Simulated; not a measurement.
# C₆H₁₀: single points with varied inputs, part 2 of 2

Gaussian basis; the settings change from run to run. The steps go on from the part before.

### Step 9. wB97M-V/cc-pVTZ

Set apart from the defaults: the search for lower states set to light.

in.yaml

```yaml
crystal:
  periodic: [false, false, false]
  atoms:
    - {symbol: C, position_ang: [0.345699, -0.388551, 2.458185]}
    - {symbol: C, position_ang: [0.941341, 0.203061, 1.432563]}
    - {symbol: C, position_ang: [1.129106, -0.398085, 0.080008]}
    - {symbol: C, position_ang: [0.438426, 0.401935, -1.032914]}
    - {symbol: C, position_ang: [-1.048314, 0.403005, -0.912145]}
    - {symbol: C, position_ang: [-1.882792, -0.040164, -1.841844]}
    - {symbol: H, position_ang: [-0.056334, -1.393671, 2.374108]}
    - {symbol: H, position_ang: [0.240856, 0.105419, 3.417259]}
    - {symbol: H, position_ang: [1.325434, 1.215070, 1.559028]}
    - {symbol: H, position_ang: [2.201232, -0.440163, -0.146097]}
    - {symbol: H, position_ang: [0.758817, -1.427580, 0.075774]}
    - {symbol: H, position_ang: [0.727805, -0.003021, -2.006866]}
    - {symbol: H, position_ang: [0.807488, 1.435234, -0.997269]}
    - {symbol: H, position_ang: [-1.451511, 0.785772, 0.023237]}
    - {symbol: H, position_ang: [-1.520404, -0.436839, -2.785804]}
    - {symbol: H, position_ang: [-2.956858, -0.021401, -1.697221]}
basis:
  gaussian: {orbitals: cc-pVTZ}
hamiltonian: {xc: {name: wB97M-V}}
scf: {lower_state_search: light}
output: {forces: true}
```

Started as:

```bash
dft run in.yaml --threads 2 --pin off --events-out ev --progress --plain --max-ram 22528MiB --backend cuda --devices 0, --max-vram 18GiB
```

Standard output (excerpt; [...] marks lines left out):

```text
Functional definition: wB97M-V
  name "wB97M-V"
  cite "Mardirossian & Head-Gordon, J. Chem. Phys. 144, 214110 (2016) doi:10.1063/1.4952647"
  cite "Becke, J. Chem. Phys. 107, 8554 (1997) doi:10.1063/1.475007"
  cite "Vydrov & Van Voorhis, J. Chem. Phys. 133, 244103 (2010) doi:10.1063/1.3521275"
  # Of w^i u^j: cxij and so on, Table III.
[...]
  gx(w, u) = 1 - cx + cx01*u + cx10*w
  gss(w, u) = css00 + css04*u^4 + css10*w + css20*w^2 + css43*w^4*u^3
  gos(w, u) = cos00 + cos10*w + (cos20 + cos21*u)*w^2 + (cos60 + cos61*u)*w^6
[...]
      + integral(e_c_pw_mod_opposite_spin*gos(b97_w_opposite, b97_u_opposite)) + vv10(b, c)
1584 factors; their error is unknown
444 factors; integrals over basis functions are off by at most 8.8e-6 eV
[...]
Atom 6 at    -0.056334    -1.393671     2.374108 Å, force     0.038623     0.082448    -0.008556 eV/Å
Atom 7 at     0.240856     0.105419     3.417259 Å, force     0.013914    -0.037091    -0.090741 eV/Å
Atom 8 at     1.325434     1.215070     1.559028 Å, force    -0.033785    -0.082271    -0.005100 eV/Å
Atom 9 at     2.201232    -0.440163    -0.146097 Å, force    -0.096510    -0.005846     0.027835 eV/Å
Atom 10 at     0.758817    -1.427580     0.075774 Å, force     0.017887     0.073846     0.003589 eV/Å
Atom 11 at     0.727805    -0.003021    -2.006866 Å, force    -0.027850     0.031078     0.074465 eV/Å
Atom 12 at     0.807488     1.435234    -0.997269 Å, force    -0.029799    -0.084059    -0.004675 eV/Å
Atom 13 at    -1.451511     0.785772     0.023237 Å, force     0.021689    -0.032294    -0.080518 eV/Å
Atom 14 at    -1.520404    -0.436839    -2.785804 Å, force    -0.014644     0.036886     0.083920 eV/Å
Atom 15 at    -2.956858    -0.021401    -1.697221 Å, force     0.099940     0.002250    -0.004597 eV/Å
Dipole moment:     0.085326     0.015936    -0.020651 e Å
```

Run time: 5.5 s. Hardware: 1 × H100 (card shared with other runs) with 2 threads of AMD EPYC 7R13, shared host; peak host memory 0.96 GiB.

Largest force 0.294 eV/Å, dipole 0.43 D.

### Step 10. B2GP-PLYP/def2-TZVPD

Options: atoms shaken by 0.15 Å, relativity set to none.

in.yaml

```yaml
crystal:
  periodic: [false, false, false]
  atoms:
    - {symbol: C, position_ang: [0.415133, -0.407131, 2.521023]}
    - {symbol: C, position_ang: [0.880015, 0.181808, 1.523783]}
    - {symbol: C, position_ang: [1.199582, -0.473915, 0.191583]}
    - {symbol: C, position_ang: [0.439781, 0.550380, -1.085926]}
    - {symbol: C, position_ang: [-0.922196, 0.258957, -0.963623]}
    - {symbol: C, position_ang: [-2.208332, -0.164883, -2.218783]}
    - {symbol: H, position_ang: [-0.009737, -1.302289, 2.468464]}
    - {symbol: H, position_ang: [0.254565, 0.009615, 3.525877]}
    - {symbol: H, position_ang: [1.538987, 1.460675, 1.583298]}
    - {symbol: H, position_ang: [1.933816, -0.224342, -0.080899]}
    - {symbol: H, position_ang: [0.784712, -1.595791, 0.052259]}
    - {symbol: H, position_ang: [0.625461, -0.118107, -1.935486]}
    - {symbol: H, position_ang: [0.818516, 1.386154, -1.060556]}
    - {symbol: H, position_ang: [-1.387043, 0.902113, 0.067749]}
    - {symbol: H, position_ang: [-1.759696, -0.404796, -2.769505]}
    - {symbol: H, position_ang: [-3.026996, -0.328791, -1.518406]}
basis:
  gaussian: {orbitals: def2-TZVPD}
hamiltonian: {xc: {name: B2GP-PLYP}, pseudopotentials: {relativity: none}}
output: {forces: true}
```

Launched as before.

Standard output (excerpt; [...] marks lines left out):

```text
Functional definition: B2GP-PLYP
  name "B2GP-PLYP"
  cite "Karton, Tarnopolsky, Lamère, Schatz & Martin, J. Phys. Chem. A 112, 12868 (2008) doi:10.1021/jp801805p"
  cite "Becke, Phys. Rev. A 38, 3098 (1988) doi:10.1103/PhysRevA.38.3098"
  cite "Lee, Yang & Parr, Phys. Rev. B 37, 785 (1988) doi:10.1103/PhysRevB.37.785"
[...]
2153 factors; integrals over basis functions are off by at most 1.0e-3 eV
[...]
mean field -6352.54610564 eV, -233.4517634718 hartree, gradient 6.2e-6 eV, S^2 0.000000; 0 other end points of the search recorded, 0 dependent functions left out; unrestricted orbitals would lower it
6 core orbitals not correlated: weight in the atoms' cores, before any rotation towards them, 1.000 or more for the frozen orbitals, at most 0.000 for the correlated occupied ones
[...]
Atom 6 at    -0.009737    -1.302289     2.468464 Å, force    -1.457205    -3.979066    -0.640018 eV/Å
Atom 7 at     0.254565     0.009615     3.525877 Å, force     0.410905     0.269026    -0.608169 eV/Å
Atom 8 at     1.538987     1.460675     1.583298 Å, force    -2.411751    -4.063808     0.019917 eV/Å
Atom 9 at     1.933816    -0.224342    -0.080899 Å, force    19.214357     4.664658    -6.338844 eV/Å
Atom 10 at     0.784712    -1.595791     0.052259 Å, force     1.381501     2.851006     0.335042 eV/Å
Atom 11 at     0.625461    -0.118107    -1.935486 Å, force     1.473352     0.903725    -0.460770 eV/Å
Atom 12 at     0.818516     1.386154    -1.060556 Å, force     3.689584     8.680947     0.382193 eV/Å
Atom 13 at    -1.387043     0.902113     0.067749 Å, force     0.667802    -2.449018    -2.921662 eV/Å
Atom 14 at    -1.759696    -0.404796    -2.769505 Å, force    18.940311   -11.759060   -26.153186 eV/Å
Atom 15 at    -3.026996    -0.328791    -1.518406 Å, force    -0.079390    -0.293035    -1.483314 eV/Å
Dipole moment:     0.250413    -0.080259     0.092432 e Å
```

It took 8.5 s on 1 × H100 (card shared with other runs) with 2 threads of AMD EPYC 7R13, shared host; peak host memory 1.8 GiB.

Largest force 37.455 eV/Å, dipole 1.34 D.

### Step 11. All runs side by side

```
                level  charge  multiplicity  geometry  functions  energy (eV)   time
    r2SCAN/cc-pVTZ-DK       0             1   relaxed        320    -6384.703  2.8 s
        SVWN5/cc-pVDZ       0             1   relaxed        134    -6323.410  6.5 s
     SPW92/def2-TZVPP       0             3    scaled        326    -6317.854   15 s
    BLYP/x2c-TZVPPall       0             1   relaxed        326    -6386.190  8.5 s
B2GP-PLYP/def2-mTZVPP       0             1    shaken        164    -6376.596  4.4 s
     B3LYP5/6-31++G**       0             1    shaken        174    -6370.279    5 s
    B3LYP5/def2-mTZVP       1             2   relaxed        144    -6372.531  8.1 s
      wB97M-V/cc-pVTZ       0             1   relaxed        320    -6382.758  5.5 s
 B2GP-PLYP/def2-TZVPD       0             1    shaken        312    -6364.208  8.5 s
```

### Step 12. Summary of results

The summary covers parts 1 to 2.

```
                                         quantity                     value
                                             runs                         9
                                         quickest  r2SCAN/cc-pVTZ-DK, 2.8 s
                                          slowest    SPW92/def2-TZVPP, 15 s
spread of total energies, same state and geometry                   62.8 eV
                  dipole, same state and geometry            0.43 to 0.48 D
```

**Reading.** SPW92/def2-TZVPP took 5 times as long as r2SCAN/cc-pVTZ-DK. The jobs differ in tasks and options as well as level. The totals spread over 63 eV; they can't be compared across methods or bases. At the PBE0-D4/def2-TZVP geometry and in the same state, runs without warnings or point charges leave forces up to 0.85 eV/Å (SVWN5/cc-pVDZ), against 37.5 eV/Å where the atoms were moved. At that geometry and state the dipole changes by 12 % between the lowest and highest value.
